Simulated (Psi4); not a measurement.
# C2H3ClO (acetyl chloride): HSE06/cc-pVDZ

Aim: the vertical ionisation energy of C2H3ClO (acetyl chloride) at HSE06/cc-pVDZ, from 2 runs. 

The calculation is run with Psi4 1.11.

**The experiment to reproduce.**

From NIST CCCBDB, for the gas: dipole moment 2.72 D.

The results are compared with them further down.

### Step 1. Starting point

The species is C2H3ClO (7 atoms), meant as a singlet with charge 0. As SMILES, `CC(=O)Cl`. The coordinates come from a PBE0-D4/def2-TZVP relaxation.

Bond lengths: C1–C2 1.491 Å, C2–O3 1.179 Å, C2–Cl4 1.794 Å, C1–H5 1.089 Å, C1–H6 1.091 Å, C1–H7 1.091 Å. Angles: C1–C2–O3 127.8°, C1–C2–Cl4 111.8°, O3–C2–Cl4 120.4°, C2–C1–H5 109.4°, C2–C1–H6 109.4°, C2–C1–H7 109.4°, H5–C1–H6 110.6°, H5–C1–H7 110.6°, H6–C1–H7 107.3°.

### Step 2. Energy and forces at HSE06/cc-pVDZ

File run.py:

```python
import numpy as np
from ase.calculators.psi4 import Psi4
from ase import Atoms

atoms = Atoms(['C', 'C', 'O', 'Cl', 'H', 'H', 'H'], positions=[
    [0.144710, 0.666770, 0.108700],
    [0.017280, -0.815930, 0.021550],
    [0.681540, -1.630880, 0.555040],
    [-1.337090, -1.306820, -1.047030],
    [0.973300, 0.921250, 0.767410],
    [-0.788440, 1.089970, 0.484050],
    [0.308710, 1.075650, -0.889730],
])
calc = Psi4(atoms=atoms, method='hse06', basis='cc-pVDZ', memory='1600MB', num_threads=1, charge=0, multiplicity=1, label='calc')
calc.psi4.set_options({'puream': True, 'e_convergence': 1e-09, 'd_convergence': 1e-08, 'scf_type': 'pk', 'dft_radial_points': 99, 'dft_spherical_points': 590})
atoms.calc = calc

forces = atoms.get_forces()
print(f'energy: {atoms.get_potential_energy():.6f} eV')
print('forces / eV A^-1')
print(np.round(forces, 5))
```

Started as:

```
$ python run.py
```

calc.dat:

```text
[...]
  Running in c1 symmetry.
[...]
  Nuclear repulsion =  149.658224700313241
[...]
  Multiplicity = 1
[...]
  Nalpha       = 20
  Nbeta        = 20
[...]
    Number of basis functions: 75
[...]
   @RKS iter   1:  -612.96069612330280   -1.54935e-01   8.93101e-03 ADIIS/DIIS
[...]
   @RKS iter  12:  -613.17104501351014   -1.47793e-12   3.54731e-09 DIIS
[...]
    Orbital Energies [Eh]
    ---------------------
    Doubly Occupied:
       1A   -101.705265     2A    -19.236808     3A    -10.373181
       4A    -10.253814     5A     -9.516550     6A     -7.248295
       7A     -7.240683     8A     -7.239387     9A     -1.115661
      10A     -0.862938    11A     -0.774429    12A     -0.566220
      13A     -0.497263    14A     -0.479812    15A     -0.477392
      16A     -0.419997    17A     -0.400269    18A     -0.322442
      19A     -0.318622    20A     -0.293669
[...]
  @RKS Final Energy:  -613.17104501351014
   => Energetics <=
    Nuclear Repulsion Energy =            149.6582247003132409
    One-Electron Energy =               -1140.2527207013065436
    Two-Electron Energy =                 414.7552249783321940
    DFT Exchange-Correlation Energy =     -37.3317739908489159
    Empirical Dispersion Energy =           0.0000000000000000
    VV10 Nonlocal Energy =                  0.0000000000000000
    Total Energy =                       -613.1710450135100245
[...]
 Multipole Moments:
 ------------------------------------------------------------------------------------
     Multipole            Electronic (a.u.)      Nuclear  (a.u.)        Total (a.u.)
 ------------------------------------------------------------------------------------
 L = 1.  Multiply by 2.5417464519 to convert [e a0] to [Debye]
 Dipole X            :         -2.4327826            2.5048252            0.0720425
 Dipole Y            :         -4.7340954            5.8006042            1.0665088
 Dipole Z            :         -1.8828141            1.9296136            0.0467995
 Magnitude           :                                                    1.0699632
[...]
  -Total Gradient:
     Atom            X                  Y                   Z
    ------   -----------------  -----------------  -----------------
       1        0.000542255201     0.002836622081     0.000415679129
       2        0.001434267438    -0.006612356006     0.001195475356
       3       -0.006440981690     0.007885798691    -0.005184192262
       4        0.004870813694     0.001559627473     0.003853008235
       5       -0.004314180691    -0.001142084003    -0.003423060321
       6        0.004713598421    -0.002298384129    -0.001901103255
       7       -0.000821031051    -0.002224048751     0.005032192324
[...]
```

The script printed:

```text
energy: -16685.234005 eV
forces / eV A^-1
[[-0.02788 -0.14586 -0.02138]
 [-0.07375  0.34002 -0.06147]
 [ 0.33121 -0.4055   0.26658]
 [-0.25047 -0.0802  -0.19813]
 [ 0.22184  0.05873  0.17602]
 [-0.24238  0.11819  0.09776]
 [ 0.04222  0.11437 -0.25877]]
```

It took 35 s on 1 thread of Intel Xeon 6975P-C (Granite Rapids), shared host; peak memory 1.2 GiB.

### Step 3. The doublet cation, same level

File job.json:

```json
{
  "schema_name": "qcschema_input",
  "schema_version": 1,
  "molecule": {
    "schema_name": "qcschema_molecule",
    "schema_version": 2,
    "symbols": ["C", "C", "O", "Cl", "H", "H", "H"],
    "geometry": [0.27346227, 1.26001269, 0.20541323, 0.03265447, -1.54188424, 0.0407236, 1.28792394, -3.08191654, 1.04887359, -2.5267339, -2.46953189, -1.97859994, 1.83927044, 1.74091019, 1.45019473, -1.48993567, 2.05974478, 0.91472193, 0.58337735, 2.03268391, -1.68134602],
    "molecular_charge": 1,
    "molecular_multiplicity": 2,
    "fix_symmetry": "c1"
  },
  "driver": "gradient",
  "model": {
    "method": "hse06",
    "basis": "cc-pVDZ"
  },
  "keywords": {
    "reference": "uks",
    "puream": true,
    "e_convergence": 1e-09,
    "d_convergence": 1e-08,
    "scf_type": "pk",
    "dft_radial_points": 99,
    "dft_spherical_points": 590,
    "maxiter": 100
  }
}
```

Started as:

```
$ psi4 --qcschema job.json -n 1 --memory 1600MB
```

stdout (excerpt; [...] marks lines left out):

```text
[...]
  Running in c1 symmetry.
[...]
  Nuclear repulsion =  149.658224912953017
[...]
  Multiplicity = 2
[...]
  Nalpha       = 20
  Nbeta        = 19
[...]
    Number of basis functions: 75
[...]
   @UKS iter   1:  -612.46895814244192    3.36803e-01   9.72795e-03 ADIIS/DIIS
[...]
   @UKS iter  17:  -612.77294895874843   -3.86535e-12   7.80649e-09 DIIS
[...]
   @S^2 Observed:                7.614265541E-01
[...]
  @UKS Final Energy:  -612.77294895874843
   => Energetics <=
    Nuclear Repulsion Energy =            149.6582249129530169
    One-Electron Energy =               -1128.8826020296405659
    Two-Electron Energy =                 403.4692400790054876
    DFT Exchange-Correlation Energy =     -37.0178119210664462
    Empirical Dispersion Energy =           0.0000000000000000
    VV10 Nonlocal Energy =                  0.0000000000000000
    Total Energy =                       -612.7729489587485432
[...]
 Multipole Moments:
 ------------------------------------------------------------------------------------
     Multipole            Electronic (a.u.)      Nuclear  (a.u.)        Total (a.u.)
 ------------------------------------------------------------------------------------
 L = 1.  Multiply by 2.5417464519 to convert [e a0] to [Debye]
 Dipole X            :         -2.0843589            2.5048252            0.4204662
 Dipole Y            :         -4.6884855            5.8006042            1.1121187
 Dipole Z            :         -1.6074636            1.9296136            0.3221499
 Magnitude           :                                                    1.2318200
[...]
  -Total Gradient:
     Atom            X                  Y                   Z
    ------   -----------------  -----------------  -----------------
       1       -0.014534938002    -0.000886839216    -0.011532840149
       2        0.048040851101    -0.041356308697     0.038449480691
       3       -0.014609120896     0.031672441958    -0.011866192759
       4       -0.020657197900     0.008703730363    -0.016438765710
       5       -0.004952822128    -0.003311620584    -0.003905943753
       6        0.009002111020     0.002522125892    -0.004422936834
       7       -0.002293421815     0.002649812629     0.009713632439
[...]
```

The result, in JSON:

```text
{
 "driver": "gradient",
 "model": {
  "method": "hse06",
  "basis": "cc-pVDZ"
 },
 "success": true,
 "return_result": [-0.014534938001883012, -0.0008868392157296272, -0.011532840149409045, 0.04804085110119041, -0.04135630869663365, 0.03844948069087528, -0.01460912089564137, 0.031672441958327135, -0.011866192759369343, -0.020657197900394234, 0.008703730362685805, -0.016438765709909556, -0.004952822128204276, -0.003311620584204908, -0.0039059437531974717, 0.009002111019698056, 0.0025221258918315254, -0.004422936834076213, -0.0022934218154840903, 0.0026498126290112473, 0.00971363243901227],
 "properties": {
  "calcinfo_nbasis": 75,
  "calcinfo_nmo": 75,
  "calcinfo_nalpha": 20,
  "calcinfo_nbeta": 19,
  "calcinfo_natom": 7,
  "nuclear_repulsion_energy": 149.65822491295302,
  "return_energy": -612.7729489587484,
  "return_gradient": [-0.014534938001883012, -0.0008868392157296272, -0.011532840149409045, 0.04804085110119041, -0.04135630869663365, 0.03844948069087528, -0.01460912089564137, 0.031672441958327135, -0.011866192759369343, -0.020657197900394234, 0.008703730362685805, -0.016438765709909556, -0.004952822128204276, -0.003311620584204908, -0.0039059437531974717, 0.009002111019698056, 0.0025221258918315254, -0.004422936834076213, -0.0022934218154840903, 0.0026498126290112473, 0.00971363243901227],
  "scf_one_electron_energy": -1128.8826020296406,
  "scf_two_electron_energy": 403.4692400790055,
  "scf_xc_energy": -37.017811921066446,
  "scf_dipole_moment": [0.42046622494886865, 1.112118739361918, 0.3221499416056781],
  "scf_total_energy": -612.7729489587484,
  "scf_total_gradient": [-0.014534938001883012, -0.0008868392157296272, -0.011532840149409045, 0.04804085110119041, -0.04135630869663365, 0.03844948069087528, -0.01460912089564137, 0.031672441958327135, -0.011866192759369343, -0.020657197900394234, 0.008703730362685805, -0.016438765709909556, -0.004952822128204276, -0.003311620584204908, -0.0039059437531974717, 0.009002111019698056, 0.0025221258918315254, -0.004422936834076213, -0.0022934218154840903, 0.0026498126290112473, 0.00971363243901227],
  "scf_iterations": 17
 }
}
```

It took 50 s on 1 thread of Intel Xeon 6975P-C (Granite Rapids), shared host; peak memory 1.2 GiB.

### Step 4. Results

Level: HSE06/cc-pVDZ.

| quantity | value |
| --- | --- |
| singlet C2H3ClO: total energy | -613.17105 Eh |
| singlet C2H3ClO: dipole moment | 2.72 D |
| singlet C2H3ClO: HOMO energy | -7.99 eV |
| singlet C2H3ClO: LUMO energy | -1.15 eV |
| singlet C2H3ClO: HOMO–LUMO gap | 6.84 eV |
| singlet C2H3ClO: largest force on an atom | 0.588 eV/Å |
| doublet cation: total energy | -612.77295 Eh |
| doublet cation: HOMO energy (highest over α and β) | -15.56 eV |
| doublet cation: LUMO energy (lowest over α and β) | -13.63 eV |
| doublet cation: ⟨S²⟩ | 0.761 |
| doublet cation: largest force on an atom | 3.812 eV/Å |
| vertical ionisation energy (to the doublet cation) | 10.833 eV |

**Reading.** Removing an electron at fixed nuclei costs 10.83 eV (1045 kJ/mol). The largest force (singlet C2H3ClO) is 0.59 eV/Å: the shape isn't a stationary point for this species at this level. The negative HOMO energy of the first species, 7.99 eV, lies 2.84 eV below that difference. At HSE06/cc-pVDZ: Experiment gives 2.72 D for the dipole moment (NIST CCCBDB), so the computed value is within 0.01 D.
